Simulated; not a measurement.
# CHSi (quartet): B3LYP, wB97M-V, HSE06 over a scan of the scale of all distances, 6-31G

Aim: run CHSi (quartet) with these functionals over a scan of the scale of all distances, and hold them against the top wave-function level at the same points.

The runs use an electronic-structure code, Gaussian basis; 6-31G, all electrons in the functionals.

To be run: B3LYP, wB97M-V, HSE06, at 0.898; 1.000; 1.119; 1.283; 1.494; 1.784; 1.976; 2.409.

16 further runs of the same task are left out: 15 that didn't finish, 1 set aside as unsound or not needed.

## (1) What is computed

The geometry derives from a PBE0/def2-TZVP stationary point (not a proven minimum). All distances are scaled together.

3 atoms, charge 0, spin multiplicity 4.

Atoms are counted from 1 here; the program's logs count them from 0.

Bond lengths: Si1–C2 1.893 Å, C2–H3 1.096 Å. Angles: Si1–C2–H3 133.1°.

No dispersion term is added; wB97M-V holds VV10 nonlocal correlation. B3LYP takes the VWN-RPA correlation. HSE06 is the plane-wave form.

The geometry shown and the zero of energy belong to the point 1.000. The yardstick, FCI, and other wave-function levels (R restricted, U unrestricted, valence and pair active spaces) come from earlier runs.

## (2) B3LYP, 0.898

in.yaml

```yaml
crystal:
  periodic: [false, false, false]
  atoms:
    - {symbol: Si, position_ang: [0.000000, 0.029233, 0.554275]}
    - {symbol: C, position_ang: [0.000000, -0.114067, -1.139162]}
    - {symbol: H, position_ang: [0.000000, 0.544681, -1.870113]}
basis:
  gaussian: {orbitals: 6-31G}
magnetization: {spin_polarized: true, initial_magnetization: 3}
hamiltonian: {xc: {name: B3LYP}}
```

The run is started by

```console
> dft run in.yaml --threads 1 --pin off --events-out ev --progress --plain --max-ram 2393MiB
```

The log of the run, cut to the lines that bear on the results:

```text
Functional definition: B3LYP
  name "B3LYP"
  cite "Stephens, Devlin, Chabalowski & Frisch, J. Phys. Chem. 98, 11623 (1994) doi:10.1021/j100096a001"
  cite "Becke, Phys. Rev. A 38, 3098 (1988) doi:10.1103/PhysRevA.38.3098"
  cite "Lee, Yang & Parr, Phys. Rev. B 37, 785 (1988) doi:10.1103/PhysRevB.37.785"
  cite "Vosko, Wilk & Nusair, Can. J. Phys. 58, 1200 (1980) doi:10.1139/p80-159"
[...]
299 factors; integrals over basis functions are off by at most 2.6e-4 eV
[...]
mean field -8923.09848515 eV, -327.9178210359 hartree, gradient 6.0e-6 eV, S^2 3.753919; 2 other end points of the search recorded, 0 dependent functions left out
reference -8923.09864933 eV, -327.9178270693 hartree; 12, 9 occupied and 12, 15 virtual orbitals, 299 factors
Total energy: -8923.09864933 eV, -327.9178270693 hartree
```

Wall time 0.99 s (1 thread of Arm Neoverse V1, shared host).

From the report: ⟨S²⟩ of the determinant 3.754 (pure quartet: 3.75).

## (3) B3LYP, 1.000

in.yaml

```yaml
crystal:
  periodic: [false, false, false]
  atoms:
    - {symbol: Si, position_ang: [0.000000, 0.032553, 0.617233]}
    - {symbol: C, position_ang: [0.000000, -0.127023, -1.268554]}
    - {symbol: H, position_ang: [0.000000, 0.606549, -2.082531]}
basis:
  gaussian: {orbitals: 6-31G}
magnetization: {spin_polarized: true, initial_magnetization: 3}
hamiltonian: {xc: {name: B3LYP}}
```

Same command.

The log of the run, cut to the lines that bear on the results:

```text
Functional definition: B3LYP
  name "B3LYP"
  cite "Stephens, Devlin, Chabalowski & Frisch, J. Phys. Chem. 98, 11623 (1994) doi:10.1021/j100096a001"
  cite "Becke, Phys. Rev. A 38, 3098 (1988) doi:10.1103/PhysRevA.38.3098"
  cite "Lee, Yang & Parr, Phys. Rev. B 37, 785 (1988) doi:10.1103/PhysRevB.37.785"
  cite "Vosko, Wilk & Nusair, Can. J. Phys. 58, 1200 (1980) doi:10.1139/p80-159"
[...]
299 factors; integrals over basis functions are off by at most 2.7e-4 eV
[...]
mean field -8924.06769964 eV, -327.9534390113 hartree, gradient 4.6e-6 eV, S^2 3.754298; 1 other end points of the search recorded, 0 dependent functions left out
reference -8924.06787039 eV, -327.9534452865 hartree; 12, 9 occupied and 12, 15 virtual orbitals, 299 factors
Total energy: -8924.06787039 eV, -327.9534452865 hartree
```

Wall time 0.9 s (1 thread of Arm Neoverse V1, shared host).

From the report: ⟨S²⟩ of the determinant 3.754 (pure quartet: 3.75).

## (4) B3LYP, 1.119

in.yaml

```yaml
crystal:
  periodic: [false, false, false]
  atoms:
    - {symbol: Si, position_ang: [0.000000, 0.036427, 0.690683]}
    - {symbol: C, position_ang: [0.000000, -0.142139, -1.419512]}
    - {symbol: H, position_ang: [0.000000, 0.678728, -2.330352]}
basis:
  gaussian: {orbitals: 6-31G}
magnetization: {spin_polarized: true, initial_magnetization: 3}
hamiltonian: {xc: {name: B3LYP}}
```

The command is unchanged.

The log of the run, cut to the lines that bear on the results:

```text
Functional definition: B3LYP
  name "B3LYP"
  cite "Stephens, Devlin, Chabalowski & Frisch, J. Phys. Chem. 98, 11623 (1994) doi:10.1021/j100096a001"
  cite "Becke, Phys. Rev. A 38, 3098 (1988) doi:10.1103/PhysRevA.38.3098"
  cite "Lee, Yang & Parr, Phys. Rev. B 37, 785 (1988) doi:10.1103/PhysRevB.37.785"
  cite "Vosko, Wilk & Nusair, Can. J. Phys. 58, 1200 (1980) doi:10.1139/p80-159"
[...]
299 factors; integrals over basis functions are off by at most 2.9e-4 eV
[...]
mean field -8923.78869746 eV, -327.9431858705 hartree, gradient 7.8e-6 eV, S^2 3.754146; 4 other end points of the search recorded, 0 dependent functions left out
reference -8923.78887292 eV, -327.9431923184 hartree; 12, 9 occupied and 12, 15 virtual orbitals, 299 factors
Total energy: -8923.78887292 eV, -327.9431923184 hartree
```

Wall time 1.6 s (1 thread of Arm Neoverse V1, shared host).

From the report: ⟨S²⟩ of the determinant 3.754 (pure quartet: 3.75).

From 1.000: +26.9 kJ/mol.

## (5) B3LYP, 1.283

in.yaml

```yaml
crystal:
  periodic: [false, false, false]
  atoms:
    - {symbol: Si, position_ang: [0.000000, 0.041766, 0.791910]}
    - {symbol: C, position_ang: [0.000000, -0.162970, -1.627555]}
    - {symbol: H, position_ang: [0.000000, 0.778202, -2.671888]}
basis:
  gaussian: {orbitals: 6-31G}
magnetization: {spin_polarized: true, initial_magnetization: 3}
hamiltonian: {xc: {name: B3LYP}}
```

The command is unchanged.

The log of the run, cut to the lines that bear on the results:

```text
Functional definition: B3LYP
  name "B3LYP"
  cite "Stephens, Devlin, Chabalowski & Frisch, J. Phys. Chem. 98, 11623 (1994) doi:10.1021/j100096a001"
  cite "Becke, Phys. Rev. A 38, 3098 (1988) doi:10.1103/PhysRevA.38.3098"
  cite "Lee, Yang & Parr, Phys. Rev. B 37, 785 (1988) doi:10.1103/PhysRevB.37.785"
  cite "Vosko, Wilk & Nusair, Can. J. Phys. 58, 1200 (1980) doi:10.1139/p80-159"
[...]
299 factors; integrals over basis functions are off by at most 3.0e-4 eV
[...]
mean field -8922.50975478 eV, -327.8961855940 hartree, gradient 1.0e-5 eV, S^2 3.753943; 4 other end points of the search recorded, 0 dependent functions left out
reference -8922.50994397 eV, -327.8961925463 hartree; 12, 9 occupied and 12, 15 virtual orbitals, 299 factors
Total energy: -8922.50994397 eV, -327.8961925463 hartree
```

It took 1.6 s on 1 thread of Arm Neoverse V1, shared host.

From the report: ⟨S²⟩ of the determinant 3.754 (pure quartet: 3.75).

From 1.000: +150.3 kJ/mol.

## (6) B3LYP, 1.494

in.yaml

```yaml
crystal:
  periodic: [false, false, false]
  atoms:
    - {symbol: Si, position_ang: [0.000000, 0.048634, 0.922146]}
    - {symbol: C, position_ang: [0.000000, -0.189772, -1.895220]}
    - {symbol: H, position_ang: [0.000000, 0.906184, -3.111302]}
basis:
  gaussian: {orbitals: 6-31G}
magnetization: {spin_polarized: true, initial_magnetization: 3}
hamiltonian: {xc: {name: B3LYP}}
```

Same command.

The log of the run, cut to the lines that bear on the results:

```text
Functional definition: B3LYP
  name "B3LYP"
  cite "Stephens, Devlin, Chabalowski & Frisch, J. Phys. Chem. 98, 11623 (1994) doi:10.1021/j100096a001"
  cite "Becke, Phys. Rev. A 38, 3098 (1988) doi:10.1103/PhysRevA.38.3098"
  cite "Lee, Yang & Parr, Phys. Rev. B 37, 785 (1988) doi:10.1103/PhysRevB.37.785"
  cite "Vosko, Wilk & Nusair, Can. J. Phys. 58, 1200 (1980) doi:10.1139/p80-159"
[...]
299 factors; integrals over basis functions are off by at most 2.6e-4 eV
[...]
mean field -8920.72813595 eV, -327.8307123095 hartree, gradient 8.4e-6 eV, S^2 3.764354; 7 other end points of the search recorded, 0 dependent functions left out
reference -8920.72833946 eV, -327.8307197884 hartree; 12, 9 occupied and 12, 15 virtual orbitals, 299 factors
Total energy: -8920.72833946 eV, -327.8307197884 hartree
```

Run time: 2.4 s. Hardware: 1 thread of Arm Neoverse V1, shared host.

From the report: ⟨S²⟩ of the determinant 3.764 (pure quartet: 3.75).

From 1.000: +322.2 kJ/mol.

## (7) B3LYP, 1.784

in.yaml

```yaml
crystal:
  periodic: [false, false, false]
  atoms:
    - {symbol: Si, position_ang: [0.000000, 0.058075, 1.101143]}
    - {symbol: C, position_ang: [0.000000, -0.226609, -2.263101]}
    - {symbol: H, position_ang: [0.000000, 1.082084, -3.715236]}
basis:
  gaussian: {orbitals: 6-31G}
magnetization: {spin_polarized: true, initial_magnetization: 3}
hamiltonian: {xc: {name: B3LYP}}
```

Launched as before.

The log of the run, cut to the lines that bear on the results:

```text
Functional definition: B3LYP
  name "B3LYP"
  cite "Stephens, Devlin, Chabalowski & Frisch, J. Phys. Chem. 98, 11623 (1994) doi:10.1021/j100096a001"
  cite "Becke, Phys. Rev. A 38, 3098 (1988) doi:10.1103/PhysRevA.38.3098"
  cite "Lee, Yang & Parr, Phys. Rev. B 37, 785 (1988) doi:10.1103/PhysRevB.37.785"
  cite "Vosko, Wilk & Nusair, Can. J. Phys. 58, 1200 (1980) doi:10.1139/p80-159"
[...]
299 factors; integrals over basis functions are off by at most 1.4e-4 eV
[...]
mean field -8918.97868265 eV, -327.7664210864 hartree, gradient 2.6e-6 eV, S^2 3.948277; 12 other end points of the search recorded, 0 dependent functions left out
reference -8918.97890283 eV, -327.7664291779 hartree; 12, 9 occupied and 12, 15 virtual orbitals, 299 factors
Total energy: -8918.97890283 eV, -327.7664291779 hartree
```

Wall time 6.5 s (1 thread of Arm Neoverse V1, shared host).

From the report: ⟨S²⟩ of the determinant 3.948 (pure quartet: 3.75).

From 1.000: +491.0 kJ/mol.

## (8) B3LYP, 1.976

in.yaml

```yaml
crystal:
  periodic: [false, false, false]
  atoms:
    - {symbol: Si, position_ang: [0.000000, 0.064325, 1.219652]}
    - {symbol: C, position_ang: [0.000000, -0.250997, -2.506663]}
    - {symbol: H, position_ang: [0.000000, 1.198541, -4.115082]}
basis:
  gaussian: {orbitals: 6-31G}
magnetization: {spin_polarized: true, initial_magnetization: 3}
hamiltonian: {xc: {name: B3LYP}}
```

Same command.

The log of the run, cut to the lines that bear on the results:

```text
Functional definition: B3LYP
  name "B3LYP"
  cite "Stephens, Devlin, Chabalowski & Frisch, J. Phys. Chem. 98, 11623 (1994) doi:10.1021/j100096a001"
  cite "Becke, Phys. Rev. A 38, 3098 (1988) doi:10.1103/PhysRevA.38.3098"
  cite "Lee, Yang & Parr, Phys. Rev. B 37, 785 (1988) doi:10.1103/PhysRevB.37.785"
  cite "Vosko, Wilk & Nusair, Can. J. Phys. 58, 1200 (1980) doi:10.1139/p80-159"
[...]
299 factors; integrals over basis functions are off by at most 1.6e-4 eV
[...]
mean field -8918.35988682 eV, -327.7436807591 hartree, gradient 1.8e-6 eV, S^2 4.233815; 11 other end points of the search recorded, 0 dependent functions left out
reference -8918.36012049 eV, -327.7436893463 hartree; 12, 9 occupied and 12, 15 virtual orbitals, 299 factors
Total energy: -8918.36012049 eV, -327.7436893463 hartree
```

It took 7.5 s on 1 thread of Arm Neoverse V1, shared host.

From the report: ⟨S²⟩ of the determinant 4.234 (pure quartet: 3.75).

From 1.000: +550.7 kJ/mol.

## (9) B3LYP, 2.409

in.yaml

```yaml
crystal:
  periodic: [false, false, false]
  atoms:
    - {symbol: Si, position_ang: [0.000000, 0.078420, 1.486914]}
    - {symbol: C, position_ang: [0.000000, -0.305998, -3.055947]}
    - {symbol: H, position_ang: [0.000000, 1.461177, -5.016818]}
basis:
  gaussian: {orbitals: 6-31G}
magnetization: {spin_polarized: true, initial_magnetization: 3}
hamiltonian: {xc: {name: B3LYP}}
```

The command is unchanged.

The log of the run, cut to the lines that bear on the results:

```text
Functional definition: B3LYP
  name "B3LYP"
  cite "Stephens, Devlin, Chabalowski & Frisch, J. Phys. Chem. 98, 11623 (1994) doi:10.1021/j100096a001"
  cite "Becke, Phys. Rev. A 38, 3098 (1988) doi:10.1103/PhysRevA.38.3098"
  cite "Lee, Yang & Parr, Phys. Rev. B 37, 785 (1988) doi:10.1103/PhysRevB.37.785"
  cite "Vosko, Wilk & Nusair, Can. J. Phys. 58, 1200 (1980) doi:10.1139/p80-159"
[...]
299 factors; integrals over basis functions are off by at most 2.4e-4 eV
[...]
mean field -8917.75645171 eV, -327.7215049279 hartree, gradient 3.2e-6 eV, S^2 4.600180; 15 other end points of the search recorded, 0 dependent functions left out
reference -8917.75671004 eV, -327.7215144214 hartree; 12, 9 occupied and 12, 15 virtual orbitals, 299 factors
Total energy: -8917.75671004 eV, -327.7215144214 hartree
```

Run time: 13 s. Hardware: 1 thread of Arm Neoverse V1, shared host.

From the report: ⟨S²⟩ of the determinant 4.600 (pure quartet: 3.75). The determinant is far from a pure spin state, so its energy mixes those of several spin states (harmless only where they are near-degenerate, as at dissociation).

From 1.000: +608.9 kJ/mol.

## (10) wB97M-V, 0.898

in.yaml

```yaml
crystal:
  periodic: [false, false, false]
  atoms:
    - {symbol: Si, position_ang: [0.000000, 0.029233, 0.554275]}
    - {symbol: C, position_ang: [0.000000, -0.114067, -1.139162]}
    - {symbol: H, position_ang: [0.000000, 0.544681, -1.870113]}
basis:
  gaussian: {orbitals: 6-31G}
magnetization: {spin_polarized: true, initial_magnetization: 3}
hamiltonian: {xc: {name: wB97M-V}}
output: {forces: true, orbitals: {seedname: orbitals}}
```

Same command.

The log of the run:

```text
Functional definition: wB97M-V
  name "wB97M-V"
  cite "Mardirossian & Head-Gordon, J. Chem. Phys. 144, 214110 (2016) doi:10.1063/1.4952647"
  cite "Becke, J. Chem. Phys. 107, 8554 (1997) doi:10.1063/1.475007"
  cite "Vydrov & Van Voorhis, J. Chem. Phys. 133, 244103 (2010) doi:10.1063/1.3521275"
  # Of w^i u^j: cxij and so on, Table III.
  parameter omega = 0.3/bohr
  parameter cx = 0.15
  parameter cx01 = 1.007
  parameter cx10 = 0.259
  parameter css00 = 0.443
  parameter css04 = -1.437
  parameter css10 = -4.535
  parameter css20 = -3.390
  parameter css43 = 4.278
  parameter cos00 = 1.000
  parameter cos10 = 1.358
  parameter cos20 = 2.924
  parameter cos21 = -8.812
  parameter cos60 = -1.390
  parameter cos61 = 9.142
  parameter b = 6.0
  parameter c = 0.01
  gx(w, u) = 1 - cx + cx01*u + cx10*w
  gss(w, u) = css00 + css04*u^4 + css10*w + css20*w^2 + css43*w^4*u^3
  gos(w, u) = cos00 + cos10*w + (cos20 + cos21*u)*w^2 + (cos60 + cos61*u)*w^6
  exchange = spin_sum(e_x_unif_sr(omega)*gx(b97_w, b97_u_x)) + cx*exact_x_sr(omega) + exact_x_lr(omega)
  correlation = spin_sum(e_c_pw_mod_same_spin*gss(b97_w, b97_u_same))
      + integral(e_c_pw_mod_opposite_spin*gos(b97_w_opposite, b97_u_opposite)) + vv10(b, c)
299 factors; integrals over basis functions are off by at most 2.6e-4 eV
116 factors; integrals over basis functions are off by at most 4.3e-6 eV
mean field evaluation 1: about -8920.1286 eV, gradient 1.3e1 eV
mean field evaluation 2: about -8920.6977 eV, gradient 1.0e1 eV
mean field evaluation 4: about -8921.4067 eV, gradient 7.5e-1 eV
mean field evaluation 8: about -8921.5030 eV, gradient 1.2e-1 eV
mean field evaluation 16: about -8921.5039 eV, gradient 3.4e-4 eV
mean field -8921.50390337 eV, -327.8592212364 hartree, gradient 1.5e-5 eV, S^2 3.752735; 2 other end points of the search recorded, 0 dependent functions left out
the calculation of the forces begins
reference -8921.50393053 eV, -327.8592222345 hartree; 12, 9 occupied and 12, 15 virtual orbitals, 299 factors
Total energy: -8921.50393053 eV, -327.8592222345 hartree
Atom 0 at     0.000000     0.029233     0.554275 Å, force     0.000000     0.504043     6.600544 eV/Å
Atom 1 at     0.000000    -0.114067    -1.139162 Å, force    -0.000000    -3.987790    -2.594853 eV/Å
Atom 2 at     0.000000     0.544681    -1.870113 Å, force     0.000000     3.483747    -4.005690 eV/Å
Dipole moment:     0.000000     0.025026    -0.356741 e Å
```

Run time: 5.5 s. Hardware: 1 thread of Arm Neoverse V1, shared host.

From the report: ⟨S²⟩ of the determinant 3.753 (pure quartet: 3.75).

## (11) wB97M-V, 1.000

in.yaml

```yaml
crystal:
  periodic: [false, false, false]
  atoms:
    - {symbol: Si, position_ang: [0.000000, 0.032553, 0.617233]}
    - {symbol: C, position_ang: [0.000000, -0.127023, -1.268554]}
    - {symbol: H, position_ang: [0.000000, 0.606549, -2.082531]}
basis:
  gaussian: {orbitals: 6-31G}
magnetization: {spin_polarized: true, initial_magnetization: 3}
hamiltonian: {xc: {name: wB97M-V}}
output: {orbitals: {seedname: orbitals}}
```

Launched as before.

The log of the run, cut to the lines that bear on the results:

```text
Functional definition: wB97M-V
  name "wB97M-V"
  cite "Mardirossian & Head-Gordon, J. Chem. Phys. 144, 214110 (2016) doi:10.1063/1.4952647"
  cite "Becke, J. Chem. Phys. 107, 8554 (1997) doi:10.1063/1.475007"
  cite "Vydrov & Van Voorhis, J. Chem. Phys. 133, 244103 (2010) doi:10.1063/1.3521275"
  # Of w^i u^j: cxij and so on, Table III.
[...]
  gx(w, u) = 1 - cx + cx01*u + cx10*w
[...]
299 factors; integrals over basis functions are off by at most 2.7e-4 eV
116 factors; integrals over basis functions are off by at most 4.9e-6 eV
[...]
mean field -8922.44057943 eV, -327.8936434465 hartree, gradient 2.2e-5 eV, S^2 3.753145; 1 other end points of the search recorded, 0 dependent functions left out
reference -8922.44060672 eV, -327.8936444495 hartree; 12, 9 occupied and 12, 15 virtual orbitals, 299 factors
Total energy: -8922.44060672 eV, -327.8936444495 hartree
```

Run time: 4.7 s. Hardware: 1 thread of Arm Neoverse V1, shared host.

From the report: ⟨S²⟩ of the determinant 3.753 (pure quartet: 3.75).

## (12) wB97M-V, 1.119

in.yaml

```yaml
crystal:
  periodic: [false, false, false]
  atoms:
    - {symbol: Si, position_ang: [0.000000, 0.036427, 0.690683]}
    - {symbol: C, position_ang: [0.000000, -0.142139, -1.419512]}
    - {symbol: H, position_ang: [0.000000, 0.678728, -2.330352]}
basis:
  gaussian: {orbitals: 6-31G}
magnetization: {spin_polarized: true, initial_magnetization: 3}
hamiltonian: {xc: {name: wB97M-V}}
output: {forces: true, orbitals: {seedname: orbitals}}
```

Same command.

The log of the run:

```text
Functional definition: wB97M-V
  name "wB97M-V"
  cite "Mardirossian & Head-Gordon, J. Chem. Phys. 144, 214110 (2016) doi:10.1063/1.4952647"
  cite "Becke, J. Chem. Phys. 107, 8554 (1997) doi:10.1063/1.475007"
  cite "Vydrov & Van Voorhis, J. Chem. Phys. 133, 244103 (2010) doi:10.1063/1.3521275"
  # Of w^i u^j: cxij and so on, Table III.
  parameter omega = 0.3/bohr
  parameter cx = 0.15
  parameter cx01 = 1.007
  parameter cx10 = 0.259
  parameter css00 = 0.443
  parameter css04 = -1.437
  parameter css10 = -4.535
  parameter css20 = -3.390
  parameter css43 = 4.278
  parameter cos00 = 1.000
  parameter cos10 = 1.358
  parameter cos20 = 2.924
  parameter cos21 = -8.812
  parameter cos60 = -1.390
  parameter cos61 = 9.142
  parameter b = 6.0
  parameter c = 0.01
  gx(w, u) = 1 - cx + cx01*u + cx10*w
  gss(w, u) = css00 + css04*u^4 + css10*w + css20*w^2 + css43*w^4*u^3
  gos(w, u) = cos00 + cos10*w + (cos20 + cos21*u)*w^2 + (cos60 + cos61*u)*w^6
  exchange = spin_sum(e_x_unif_sr(omega)*gx(b97_w, b97_u_x)) + cx*exact_x_sr(omega) + exact_x_lr(omega)
  correlation = spin_sum(e_c_pw_mod_same_spin*gss(b97_w, b97_u_same))
      + integral(e_c_pw_mod_opposite_spin*gos(b97_w_opposite, b97_u_opposite)) + vv10(b, c)
299 factors; integrals over basis functions are off by at most 2.9e-4 eV
116 factors; integrals over basis functions are off by at most 5.8e-6 eV
mean field evaluation 1: about -8921.4237 eV, gradient 8.3e0 eV
mean field evaluation 2: about -8921.6756 eV, gradient 7.0e0 eV
mean field evaluation 4: about -8922.0552 eV, gradient 4.6e-1 eV
mean field evaluation 8: about -8922.0893 eV, gradient 7.9e-2 eV
mean field evaluation 16: about -8922.0898 eV, gradient 2.0e-4 eV
mean field -8922.08978329 eV, -327.8807519262 hartree, gradient 1.6e-5 eV, S^2 3.753516; 1 other end points of the search recorded, 0 dependent functions left out
the calculation of the forces begins
reference -8922.08981080 eV, -327.8807529371 hartree; 12, 9 occupied and 12, 15 virtual orbitals, 299 factors
Total energy: -8922.08981080 eV, -327.8807529371 hartree
Atom 0 at     0.000000     0.036427     0.690683 Å, force    -0.000000    -0.117721    -1.833167 eV/Å
Atom 1 at     0.000000    -0.142139    -1.419512 Å, force     0.000000     1.938441    -0.283267 eV/Å
Atom 2 at     0.000000     0.678728    -2.330352 Å, force     0.000000    -1.820720     2.116434 eV/Å
Dipole moment:    -0.000000     0.110145    -0.010712 e Å
```

Wall time 6 s (1 thread of Arm Neoverse V1, shared host).

From the report: ⟨S²⟩ of the determinant 3.754 (pure quartet: 3.75).

From 1.000: +33.8 kJ/mol.

(Part 1 of 3 ends here.)
